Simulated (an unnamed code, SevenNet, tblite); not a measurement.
2H WSe2, lattice parameter c

Reference value: 12.96 Å (measured, 300 K, not corrected to a static lattice; as tabulated in arXiv:1605.07067).

Q: What do GFN2-xTB, SevenNet-0, LDA, PBE, PBE-D3(BJ), r²SCAN+rVV10, HSE06 give, and how far is each from the reference?

A: 
```tsv
level (code)	value (Å)	difference (%)
GFN2-xTB (tblite)	12.337	-4.81
SevenNet-0 (SevenNet)	14.862	+14.7
LDA (unnamed code)	12.819	-1.09
PBE (unnamed code)	15.107	+16.6
PBE-D3(BJ) (unnamed code)	12.786	-1.34
r²SCAN+rVV10 (unnamed code)	13.148	+1.45
HSE06 (unnamed code)	14.658	+13.1
```

The reference is not for a static lattice or low temperature, so close values are not ranked against it. Off by more than 1.75 % (a bound picked here): GFN2-xTB (-4.81 %), SevenNet-0 (+14.7 %), PBE (+16.6 %), HSE06 (+13.1 %). PBE and HSE06 keep the 2H structure but lack the dispersion that holds its layers together, so the layers move too far apart. The energy is then very flat along c, which makes these two values rough. SevenNet-0 was trained on PBE and PBE+U data and shows the same fault.

The measured value isn't corrected to a static lattice, so vibrations enter the comparison. A static lattice is as a rule a little smaller than the measured one.  Density-functional levels without +SOC have no spin–orbit coupling. GFN2-xTB: the method was fitted mainly to molecules. GFN2-xTB: the run uses a supercell at the zone centre in place of a k mesh. LDA, PBE, HSE06: the cell comes from a level without a dispersion term, which matters for the spacing of layers, chains or molecules. Cutoffs and k meshes differ between the levels. The unnamed code's density-functional and Hartree–Fock values are scalar-relativistic unless marked +SOC, with PAW data made under PBE.

Machine-learned potentials (SevenNet-0) are trained on DFT data, which may include these solids.

Differences are worked out from the printed values.

The unnamed code is an electronic-structure program.
